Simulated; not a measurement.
# The cluster Ga2H−: inputs that go wrong

Aim: try 2 inputs for the cluster Ga2H− as typed, read how each ends, and find what has to change.

Computed with an electronic-structure code, Gaussian basis. Level: the settings change from run to run.

1 further run of the same task is left out (it didn't finish). Runs told in other sessions of the task aren't counted.

## Step 1: The relaxed structure

An earlier r2SCAN-D4 in a triple-zeta def2 set relaxation fixed the geometry.

3 atoms, charge -1, spin multiplicity 1.

Atoms are counted from 1 here; the program's logs count them from 0.

Bond lengths: Ga1–Ga2 2.455 Å, Ga1–H3 1.639 Å. Angles: Ga2–Ga1–H3 167.5°.

## Step 2: Input 1

Input file in.yaml:

```yaml
crystal:
  periodic: [false, false, false]
  atoms:
    - {symbol: Ga, position_ang: [-0.282747, -0.115959, -0.154872]}
    - {symbol: Ga, position_ang: [1.294149, 0.707612, 1.592445]}
    - {symbol: H, position_ang: [-0.968629, -0.406134, -1.541504]}
basis:
  gaussian: {orbitals: aug-cc-pVDZ}
total_charge: -4
magnetization: {spin_polarized: true, initial_magnetization: 1}
hamiltonian: {xc: {name: B3LYP5}}
```

Command:

```sh
$ dft run in.yaml --threads 4 --pin off --events-out ev --progress --plain --max-ram 3916MiB
```

Standard output:

```text
Functional definition: B3LYP5
  name "B3LYP5"
  cite "Stephens, Devlin, Chabalowski & Frisch, J. Phys. Chem. 98, 11623 (1994) doi:10.1021/j100096a001"
  cite "Becke, Phys. Rev. A 38, 3098 (1988) doi:10.1103/PhysRevA.38.3098"
  cite "Lee, Yang & Parr, Phys. Rev. B 37, 785 (1988) doi:10.1103/PhysRevB.37.785"
  cite "Vosko, Wilk & Nusair, Can. J. Phys. 58, 1200 (1980) doi:10.1139/p80-159"
  parameter a0 = 0.2
  parameter ax = 0.72
  parameter ac = 0.81
  exchange = (1 - a0 - ax)*slater_x + ax*b88_x + a0*exact_x
  correlation = (1 - ac)*vwn5_c + ac*lyp_c
903 factors; integrals over basis functions are off by at most 5.9e-4 eV
mean field evaluation 1: about -104630.0256 eV, gradient 6.1e1 eV
mean field evaluation 2: about -104640.7020 eV, gradient 8.5e1 eV
mean field evaluation 4: about -104722.8105 eV, gradient 4.3e1 eV
mean field evaluation 8: about -104751.8283 eV, gradient 5.9e0 eV
mean field evaluation 16: about -104752.5714 eV, gradient 1.9e-1 eV
mean field evaluation 32: about -104752.8132 eV, gradient 1.2e-5 eV
mean field evaluation 64: about -104752.4320 eV, gradient 5.4e-1 eV
mean field evaluation 96: about -104751.6741 eV, gradient 1.3e0 eV
mean field evaluation 128: about -104752.5643 eV, gradient 7.1e-2 eV
mean field evaluation 160: about -104752.5676 eV, gradient 1.0e-2 eV
mean field evaluation 192: about -104752.7133 eV, gradient 1.3e-2 eV
mean field evaluation 224: about -104752.7234 eV, gradient 2.6e-2 eV
mean field evaluation 256: about -104752.5678 eV, gradient 1.3e-3 eV
mean field evaluation 288: about -104752.7246 eV, gradient 9.7e-2 eV
mean field evaluation 320: about -104752.7240 eV, gradient 1.1e-1 eV
mean field evaluation 352: about -104752.6456 eV, gradient 1.3e0 eV
mean field evaluation 384: about -104752.5085 eV, gradient 4.6e-1 eV
mean field evaluation 416: about -104752.6127 eV, gradient 5.9e-1 eV
a density is far from that of the atoms, so the factors are made again for it
967 factors; integrals over basis functions are off by at most 5.6e-4 eV
mean field evaluation 448: about -104752.8125 eV, gradient 1.3e-5 eV
mean field -104752.81253118 eV, -3849.5948565142 hartree, gradient 6.8e-6 eV, S^2 1.739281; 0 other end points of the search recorded, 0 dependent functions left out
reference -104752.81266684 eV, -3849.5948614996 hartree; 34, 33 occupied and 47, 48 virtual orbitals, 967 factors
Total energy: -104752.81266684 eV, -3849.5948614996 hartree
```

Run time: 46 s. Hardware: 4 threads of Arm Neoverse V2, shared host.

**Diagnosis.** It ended without an error, which proves nothing about the input. The charge is far from anything that the molecule holds. The typed spin has to follow the charge. Its coordinates are also moved off the relaxed structure (shortest distance 1.57 Å, against 1.64 Å), and have to be restored too. It asks for charge -4; the species has -1. Its energy belongs to another ion. Fix: type the charge that the molecule really has.

## Step 3: Input 2

Input file in.yaml:

```yaml
crystal:
  periodic: [false, false, false]
  atoms:
    - {symbol: Ga, position_ang: [-0.262721, -0.119151, -0.109602]}
    - {symbol: Ga, position_ang: [1.313217, 0.737465, 1.567169]}
    - {symbol: Xx, position_ang: [-1.050496, -0.618314, -1.457566]}
basis:
  gaussian: {orbitals: cc-pVDZ, final_grid: {core_spheres: 8, valence_spheres: 7, degree: 23}, point_charges: [{charge: 2.00, position_ang: [5.610, 0.803, 0.159]}]}
magnetization: {spin_polarized: true, initial_magnetization: 1}
hamiltonian: {xc: {name: wB97X-V}}
scf: {omitted_lower_state_checks: [starts]}
output: {forces: true}
```

Same command.

Standard output:

```text
Error: YAML parse error: error: line 6 column 16: `Xx` is not an element symbol (H … Og, case-exact)
 --> <input>:6:16
  |
4 |     - {symbol: Ga, position_ang: [-0.262721, -0.119151, -0.109602]}
5 |     - {symbol: Ga, position_ang: [1.313217, 0.737465, 1.567169]}
6 |     - {symbol: Xx, position_ang: [-1.050496, -0.618314, -1.457566]}
  |                ^ `Xx` is not an element symbol (H … Og, case-exact)
7 | basis:
8 |   gaussian: {orbitals: cc-pVDZ, final_grid: {core_spheres: 8, valence_spheres: 7…
  |
```

Wall time 0.05 s (4 threads of Arm Neoverse V2, shared host).

What is wrong: Refused before any calculation. An element symbol is wrong. It also asks for charge 0 and multiplicity 2, another species or state than the molecule above. Cure: correct the symbol, and remove the point charge, and set charge and spin to those of the species named.

## Step 4: How the tries ended

| input | level | ended | cause | time |
| --- | --- | --- | --- | --- |
| 1 | B3LYP5/aug-cc-pVDZ | converged | the charge is far from anything that the molecule holds | 46 s |
| 2 | wB97X-V/cc-pVDZ | refused | an element symbol is wrong | 0.05 s |

In words: 1 converged, 1 refused. A refusal costs next to no computing time. The dangerous case is the input that converges on a wrong geometry, charge, spin, basis or grid: often only a look at the input shows it.

A small anion of this charge may not be bound in the gas phase; the finite basis can hold electrons that would leave.
